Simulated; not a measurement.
# BH5O: a spread of methods and bases

How do the results and run time of BH5O respond when the settings are drawn wide?

The runs use an electronic-structure code, Gaussian basis; the settings change from run to run.

## (1) The geometry

The geometry comes from an earlier relaxation with PBE0-D4 in a triple-zeta def2 set; it is a stationary point, not always the lowest conformer.

SMILES `[BH3-][OH2+]`, 7 atoms, charge 0, spin multiplicity 1.

Atoms are counted from 1 here; the program's logs count them from 0.

Bond lengths: B1–O2 1.687 Å, B1–H3 1.204 Å, B1–H4 1.204 Å, B1–H5 1.210 Å, O2–H6 0.964 Å, O2–H7 0.964 Å. Angles: O2–B1–H3 102.0°, O2–B1–H4 102.0°, O2–B1–H5 103.6°, H3–B1–H4 115.8°, H3–B1–H5 115.2°, H4–B1–H5 115.2°, B1–O2–H6 108.5°, B1–O2–H7 108.5°, H6–O2–H7 107.3°.

## (2) HSE06/def2-SVPD

This run has density fitting with cc-pVTZ-jkfit, D3(BJ) with three-body dispersion.

in.yaml reads:

```yaml
crystal:
  periodic: [false, false, false]
  atoms:
    - {symbol: B, position_ang: [-0.312130, -0.547118, -0.345311]}
    - {symbol: O, position_ang: [0.364112, 0.563770, 0.729894]}
    - {symbol: H, position_ang: [0.294910, -1.552710, -0.080380]}
    - {symbol: H, position_ang: [-1.471841, -0.533979, -0.021528]}
    - {symbol: H, position_ang: [-0.074741, -0.072542, -1.433060]}
    - {symbol: H, position_ang: [-0.041890, 1.424190, 0.575337]}
    - {symbol: H, position_ang: [1.302880, 0.650389, 0.529247]}
basis:
  gaussian: {orbitals: def2-SVPD, fitting: {mean_field: cc-pVTZ-jkfit}}
hamiltonian: {xc: {name: HSE06}, dispersion: d3bjatm}
```

Run with:

```console
> dft run in.yaml --threads 4 --pin off --events-out ev --progress --plain --max-ram 10444MiB
```

The program printed:

```text
Functional definition: HSE06
  name "HSE06"
  cite "Heyd, Scuseria & Ernzerhof, J. Chem. Phys. 118, 8207 (2003) doi:10.1063/1.1564060"
  cite "Krukau, Vydrov, Izmaylov & Scuseria, J. Chem. Phys. 125, 224106 (2006) doi:10.1063/1.2404663"
  cite "Heyd & Scuseria, J. Chem. Phys. 120, 7274 (2004) doi:10.1063/1.1668634"
  cite "Ernzerhof & Perdew, J. Chem. Phys. 109, 3313 (1998) doi:10.1063/1.476928"
  cite "Perdew, Burke & Ernzerhof, Phys. Rev. Lett. 77, 3865 (1996) doi:10.1103/PhysRevLett.77.3865"
  parent pbe
  parameter a = 0.25
  parameter omega = 0.11/bohr
  # The whole range is PBE's own exchange, as in plane waves. The composition of these papers is wPBEh.
  exchange = pbe_x - a*pbe_x_sr(omega) + a*exact_x_sr(omega)
  correlation = pbe_c
308 factors; integrals over basis functions are off by at most 1.4e-1 eV
308 factors; integrals over basis functions are off by at most 2.1e-7 eV
mean field evaluation 1: about -2795.2068 eV, gradient 4.0e1 eV
mean field evaluation 2: about -2793.0769 eV, gradient 5.5e1 eV
mean field evaluation 4: about -2798.7976 eV, gradient 1.3e0 eV
mean field evaluation 8: about -2798.8038 eV, gradient 2.4e-3 eV
mean field -2798.80375380 eV, -102.8541408547 hartree, gradient 6.6e-5 eV, S^2 0.000000; 0 other end points of the search recorded, 0 dependent functions left out
reference -2798.80378799 eV, -102.8541421113 hartree; 9, 9 occupied and 74, 74 virtual orbitals, 308 factors
Total energy: -2798.84142279 eV, -102.8555251648 hartree
```

Run time: 0.45 s. Hardware: 4 threads of Arm Neoverse V1, shared host.

## (3) rPW86-PBE/aug-cc-pVTZ

Options: atoms shaken by 0.15 Å, D4 dispersion.

in.yaml reads:

```yaml
crystal:
  periodic: [false, false, false]
  atoms:
    - {symbol: B, position_ang: [-0.295844, -0.385502, -0.216277]}
    - {symbol: O, position_ang: [0.045305, 0.576008, 0.825529]}
    - {symbol: H, position_ang: [0.227994, -1.384953, 0.007310]}
    - {symbol: H, position_ang: [-1.398956, -0.630693, 0.117912]}
    - {symbol: H, position_ang: [-0.198490, 0.270231, -1.114668]}
    - {symbol: H, position_ang: [0.174918, 1.511972, 0.551548]}
    - {symbol: H, position_ang: [1.195251, 0.545129, 0.651814]}
basis:
  gaussian: {orbitals: aug-cc-pVTZ}
hamiltonian: {xc: {name: rPW86-PBE}, dispersion: d4}
```

The command is unchanged.

The program printed:

```text
Functional definition: rPW86-PBE
  name "rPW86-PBE"
  cite "Murray, Lee & Langreth, J. Chem. Theory Comput. 5, 2754 (2009) doi:10.1021/ct900365q"
  cite "Perdew, Burke & Ernzerhof, Phys. Rev. Lett. 77, 3865 (1996) doi:10.1103/PhysRevLett.77.3865"
  parent pbe
  exchange = rpw86_x
  correlation = pbe_c
774 factors; their error is unknown
mean field evaluation 1: about -2799.9917 eV, gradient 6.4e1 eV
mean field evaluation 2: about -2770.1134 eV, gradient 1.3e2 eV
mean field evaluation 4: about -2809.2751 eV, gradient 1.0e1 eV
mean field evaluation 8: about -2809.4691 eV, gradient 3.8e-1 eV
mean field -2809.46926852 eV, -103.2460912913 hartree, gradient 7.7e-5 eV, S^2 0.000000; 0 other end points of the search recorded, 0 dependent functions left out
reference -2809.46940359 eV, -103.2460962550 hartree; 9, 9 occupied and 198, 198 virtual orbitals, 774 factors
Total energy: -2809.53257586 eV, -103.2484177934 hartree
```

Run time: 2.4 s. Hardware: 4 threads of Arm Neoverse V1, shared host.

## (4) B97/6-31++G**

Options: atoms shaken by 0.15 Å.

in.yaml reads:

```yaml
crystal:
  periodic: [false, false, false]
  atoms:
    - {symbol: B, position_ang: [-0.245377, -0.649438, -0.294023]}
    - {symbol: O, position_ang: [0.603185, 0.604882, 0.619192]}
    - {symbol: H, position_ang: [0.535542, -1.842180, -0.084651]}
    - {symbol: H, position_ang: [-1.489864, -0.398953, -0.042703]}
    - {symbol: H, position_ang: [-0.145383, -0.039636, -1.362190]}
    - {symbol: H, position_ang: [0.193475, 1.454421, 0.649440]}
    - {symbol: H, position_ang: [1.150763, 0.481967, 0.472381]}
basis:
  gaussian: {orbitals: "6-31++G**"}
hamiltonian: {xc: {name: B97}}
```

Launched as before.

The program printed:

```text
Functional definition: B97
  name "B97"
  cite "Becke, J. Chem. Phys. 107, 8554 (1997) doi:10.1063/1.475007"
  parameter cx = 0.1943
  parameter cx0 = 0.8094
  parameter cx1 = 0.5073
  parameter cx2 = 0.7481
  parameter css0 = 0.1737
  parameter css1 = 2.3487
  parameter css2 = -2.4868
  parameter cos0 = 0.9454
  parameter cos1 = 0.7471
  parameter cos2 = -4.5961
  exchange = spin_sum(e_x_unif_s*poly(b97_u_x, cx0, cx1, cx2)) + cx*exact_x
  correlation = spin_sum(e_c_pw_same_spin*poly(b97_u_same, css0, css1, css2))
      + integral(e_c_pw_opposite_spin*poly(b97_u_opposite, cos0, cos1, cos2))
653 factors; their error is unknown
mean field evaluation 1: about -2784.4395 eV, gradient 6.3e1 eV
mean field evaluation 2: about -2779.1000 eV, gradient 8.3e1 eV
mean field evaluation 4: about -2791.2909 eV, gradient 2.6e0 eV
mean field evaluation 8: about -2791.2944 eV, gradient 2.5e-2 eV
mean field -2791.29437384 eV, -102.5781762313 hartree, gradient 2.3e-5 eV, S^2 0.000000; 0 other end points of the search recorded, 0 dependent functions left out
reference -2791.29442127 eV, -102.5781779745 hartree; 9, 9 occupied and 59, 59 virtual orbitals, 653 factors
Total energy: -2791.29442127 eV, -102.5781779745 hartree
```

It took 0.8 s on 4 threads of Arm Neoverse V1, shared host.

## (5) B97/def2-SVP

in.yaml reads:

```yaml
crystal:
  periodic: [false, false, false]
  atoms:
    - {symbol: B, position_ang: [-0.312130, -0.547118, -0.345311]}
    - {symbol: O, position_ang: [0.364112, 0.563770, 0.729894]}
    - {symbol: H, position_ang: [0.294910, -1.552710, -0.080380]}
    - {symbol: H, position_ang: [-1.471841, -0.533979, -0.021528]}
    - {symbol: H, position_ang: [-0.074741, -0.072542, -1.433060]}
    - {symbol: H, position_ang: [-0.041890, 1.424190, 0.575337]}
    - {symbol: H, position_ang: [1.302880, 0.650389, 0.529247]}
basis:
  gaussian: {orbitals: def2-SVP}
hamiltonian: {xc: {name: B97}}
```

The command is unchanged.

The program printed:

```text
Functional definition: B97
  name "B97"
  cite "Becke, J. Chem. Phys. 107, 8554 (1997) doi:10.1063/1.475007"
  parameter cx = 0.1943
  parameter cx0 = 0.8094
  parameter cx1 = 0.5073
  parameter cx2 = 0.7481
  parameter css0 = 0.1737
  parameter css1 = 2.3487
  parameter css2 = -2.4868
  parameter cos0 = 0.9454
  parameter cos1 = 0.7471
  parameter cos2 = -4.5961
  exchange = spin_sum(e_x_unif_s*poly(b97_u_x, cx0, cx1, cx2)) + cx*exact_x
  correlation = spin_sum(e_c_pw_same_spin*poly(b97_u_same, css0, css1, css2))
      + integral(e_c_pw_opposite_spin*poly(b97_u_opposite, cos0, cos1, cos2))
587 factors; their error is unknown
mean field evaluation 1: about -2798.0543 eV, gradient 3.7e1 eV
mean field evaluation 2: about -2797.2671 eV, gradient 4.6e1 eV
mean field evaluation 4: about -2801.1970 eV, gradient 8.6e-1 eV
mean field evaluation 8: about -2801.1977 eV, gradient 6.9e-2 eV
mean field -2801.19773611 eV, -102.9421180819 hartree, gradient 2.3e-5 eV, S^2 0.000000; 0 other end points of the search recorded, 0 dependent functions left out
reference -2801.19775392 eV, -102.9421187366 hartree; 9, 9 occupied and 44, 44 virtual orbitals, 587 factors
Total energy: -2801.19775392 eV, -102.9421187366 hartree
```

Run time: 0.65 s. Hardware: 4 threads of Arm Neoverse V1, shared host.

## (6) r2SCAN50/6-31G*

This run has D3(BJ) with three-body dispersion, the search for lower states set to off.

Edit in.yaml of step 5 so:

```diff
@@ -11,3 +11,5 @@
 basis:
-  gaussian: {orbitals: def2-SVP}
-hamiltonian: {xc: {name: B97}}
+  gaussian: {orbitals: "6-31G*"}
+hamiltonian: {xc: {name: r2SCAN50}, dispersion: d3bjatm}
+scf: {lower_state_search: off}
+output: {forces: true}
```

The command is unchanged.

The program printed:

```text
Functional definition: r2SCAN50
  name "r2SCAN50"
  cite "Bursch, Neugebauer, Ehlert & Grimme, J. Chem. Phys. 156, 134105 (2022) doi:10.1063/5.0086040"
  cite "Furness, Kaplan, Ning, Perdew & Sun, J. Phys. Chem. Lett. 11, 8208 (2020) doi:10.1021/acs.jpclett.0c02405"
  cite "Furness, Kaplan, Ning, Perdew & Sun, J. Phys. Chem. Lett. 11, 9248 (2020) doi:10.1021/acs.jpclett.0c03077"
  parent r2scan
  parameter a = 0.5
  parameter k0 = 0.174
  parameter k1 = 0.065
  parameter a1 = 4.9479
  exchange = (1 - a)*r2scan_x(k0 = k0, k1 = k1, a1 = a1) + a*exact_x
  correlation = r2scan_c
these checks for a lower state are left out or cut short: stability, starts, cluster_reference, orbital_swaps, neighbouring_geometries, increment
426 factors; integrals over basis functions are off by at most 5.8e-4 eV
mean field evaluation 1: about -2800.0956 eV, gradient 2.8e1 eV
mean field evaluation 2: about -2800.8382 eV, gradient 2.2e1 eV
mean field evaluation 4: about -2801.6700 eV, gradient 5.9e-1 eV
mean field evaluation 8: about -2801.6703 eV, gradient 1.2e-2 eV
mean field -2801.67034831 eV, -102.9594862599 hartree, gradient 7.6e-6 eV, S^2 0.000000; 0 other end points of the search recorded, 0 dependent functions left out
the calculation of the forces begins
reference -2801.67035132 eV, -102.9594863707 hartree; 9, 9 occupied and 31, 31 virtual orbitals, 426 factors
Total energy: -2801.69131379 eV, -102.9602567271 hartree
Atom 0 at    -0.312130    -0.547118    -0.345311 Å, force    -0.053068    -0.089578    -0.042530 eV/Å
Atom 1 at     0.364112     0.563770     0.729894 Å, force     0.152866     0.275363    -0.154160 eV/Å
Atom 2 at     0.294910    -1.552710    -0.080380 Å, force    -0.062958     0.139367    -0.021693 eV/Å
Atom 3 at    -1.471841    -0.533979    -0.021528 Å, force     0.150961     0.015952    -0.028746 eV/Å
Atom 4 at    -0.074741    -0.072542    -1.433060 Å, force    -0.009477    -0.024723     0.144754 eV/Å
Atom 5 at    -0.041890     1.424190     0.575337 Å, force     0.142027    -0.291114     0.043249 eV/Å
Atom 6 at     1.302880     0.650389     0.529247 Å, force    -0.320351    -0.025267     0.059127 eV/Å
Dipole moment:     0.474918     0.808203     0.285444 e Å
Checks for a lower state left out: stability, starts, cluster_reference, orbital_swaps, neighbouring_geometries, increment
```

It took 0.55 s on 4 threads of Arm Neoverse V1, shared host.

Largest force 0.351 eV/Å, dipole 4.71 D.

## (7) BHLYP/cc-pVDZ

This run has atoms shaken by 0.15 Å, D3(BJ) dispersion.

in.yaml reads:

```yaml
crystal:
  periodic: [false, false, false]
  atoms:
    - {symbol: B, position_ang: [-0.226954, -0.702670, -0.393191]}
    - {symbol: O, position_ang: [0.191716, 0.720893, 0.687481]}
    - {symbol: H, position_ang: [0.280009, -1.724357, -0.037869]}
    - {symbol: H, position_ang: [-1.360832, -0.664891, -0.089888]}
    - {symbol: H, position_ang: [-0.202321, 0.202222, -1.410573]}
    - {symbol: H, position_ang: [-0.127206, 1.349139, 0.606174]}
    - {symbol: H, position_ang: [1.407827, 0.669833, 0.670871]}
basis:
  gaussian: {orbitals: cc-pVDZ}
hamiltonian: {xc: {name: BHLYP}, dispersion: d3bj}
output: {forces: true}
```

Launched as before.

The program printed:

```text
Functional definition: BHLYP
  name "BHLYP"
  cite "Becke, J. Chem. Phys. 98, 1372 (1993) doi:10.1063/1.464304"
  cite "Becke, Phys. Rev. A 38, 3098 (1988) doi:10.1103/PhysRevA.38.3098"
  cite "Lee, Yang & Parr, Phys. Rev. B 37, 785 (1988) doi:10.1103/PhysRevB.37.785"
  parameter a = 0.5
  exchange = (1 - a)*b88_x + a*exact_x
  correlation = lyp_c
473 factors; integrals over basis functions are off by at most 1.5e-3 eV
mean field evaluation 1: about -2794.0718 eV, gradient 4.1e1 eV
mean field evaluation 2: about -2793.9642 eV, gradient 4.4e1 eV
mean field evaluation 4: about -2797.3856 eV, gradient 8.5e-1 eV
mean field evaluation 8: about -2797.3870 eV, gradient 2.8e-2 eV
mean field -2797.38698204 eV, -102.8020754530 hartree, gradient 3.9e-5 eV, S^2 0.000000; 0 other end points of the search recorded, 0 dependent functions left out
the calculation of the forces begins
reference -2797.38712314 eV, -102.8020806383 hartree; 9, 9 occupied and 44, 44 virtual orbitals, 473 factors
Total energy: -2797.47464330 eV, -102.8052969447 hartree
Atom 0 at    -0.226954    -0.702670    -0.393191 Å, force    -1.582728     3.397100    -1.511457 eV/Å
Atom 1 at     0.191716     0.720893     0.687481 Å, force    22.386828   -33.574630     5.156155 eV/Å
Atom 2 at     0.280009    -1.724357    -0.037869 Å, force     0.960036     0.371983    -0.273290 eV/Å
Atom 3 at    -1.360832    -0.664891    -0.089888 Å, force    -0.954142    -0.445611     0.213748 eV/Å
Atom 4 at    -0.202321     0.202222    -1.410573 Å, force     0.764418    -2.558544     0.897220 eV/Å
Atom 5 at    -0.127206     1.349139     0.606174 Å, force   -14.946426    31.550515    -4.563494 eV/Å
Atom 6 at     1.407827     0.669833     0.670871 Å, force    -6.627986     1.259187     0.081118 eV/Å
Dipole moment:     0.499978     0.550147     0.353051 e Å
```

It took 0.35 s on 4 threads of Arm Neoverse V1, shared host.

Largest force 40.682 eV/Å, dipole 3.95 D.

(Continued in part 2 of 2.)
